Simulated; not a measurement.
Chalcopyrite AgGaSe2 was calculated with BLYP (PAW).

Settings: plane-wave cutoff 520 eV, 8×8×8 k mesh, Fermi–Dirac smearing 0.01 eV, no spin polarisation, scalar-relativistic PAW data made under PBE.

Cell (relaxed at this level):

AgGaSe2 is modelled in the tetragonal space group I-42d (No. 122), the chalcopyrite structure, Pearson symbol tI16. Cell: a = b = 6.178 Å, c = 11.525 Å, α = β = γ = 90.00°. Ga on 4b sees 4 Se at 2.508 Å (tetrahedral). Ag on 4a has 4 Se at 2.734 Å (tetrahedral). Se on 8d sees 2 Ga at 2.508 Å and 2 Ag at 2.734 Å (tetrahedral). (Neighbours: up to the widest gap in distance over summed covalent radii, below 1.35, at either atom; cation-cation and far metal-metal contacts left out.)
(The calculation used a cell of 8 atoms; values per cell refer to that cell.)

Problem. Estimate the bulk modulus B0, band gap and pressure derivative B′ of the bulk modulus that the calculation returns.

Solution. 
* **bulk modulus B0**: 41.4 GPa
* **band gap**: 0.01 eV (under three smearing widths, so not firm)
* **pressure derivative B′ of the bulk modulus**: 4.9

Measured, for comparison: band gap 1.83 eV (temperature not stated, not corrected to a static lattice, direct or pseudo-direct at Γ; as tabulated in Ghosh et al. (2024), arXiv:2401.16805).

Note: the cell is over a tenth larger than the published one: the level's own overestimate first of all, though another phase or state, or a fault of the published cell, is possible; the bulk modulus comes from volumes at which shape and atoms were relaxed.

Spin–orbit coupling is not included; it can close the smallest gap of 0.01 eV.

The computed numbers hold no vibrational or temperature effects.

Cost on a shared machine: around 60 core-minutes (rough).
